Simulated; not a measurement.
According to r²SCAN (plane waves, PAW), PtS2 in the CdI2 type structure (P-3m1) relaxes to a = 3.548 Å, c = 5.615 Å. Pt has 6 nearest neighbours from 2.39 Å (octahedral); S has 3 nearest neighbours from 2.39 Å (trigonal pyramidal). Its formation energy from the elements is -0.45 eV/atom, with no fitted shifts.

It is gapped at this level: 1.23 eV (indirect).

Measured, for comparison: gap (eV) 0.70 [bulk, cited; temperature not stated; as given in Two-dimensional noble-metal chalcogenides and phosphochalcogenides, Angew. Chem. Int. Ed. (2020), anie201914886, PMC7463173] against 1.23 (no spin–orbit coupling); a (Å) 3.542 [temperature not stated; as given in Torbjörn Björkman, The Journal of Chemical Physics (2014), arXiv:1406.2436] against 3.548; c (Å) 5.036 [temperature not stated; as given in Torbjörn Björkman, The Journal of Chemical Physics (2014), arXiv:1406.2436] against 5.615. The calculation is for a static lattice.

The cell was relaxed with r²SCAN under the symmetry of its start. The run is not spin-polarised. A crystal of weakly bound layers computed without a dispersion correction: the cell and the soft elastic constants depend strongly on that. The references are the lowest solids computed at this level, not always the standard phases. Scalar-relativistic: spin–orbit coupling is off unless named, which matters more the heavier the elements.

Potentials: the earlier of the program's two PAW sets. The files were generated under PBE; for other functionals the program regenerates the frozen cores, and for LDA and PBEsol the local potential too.
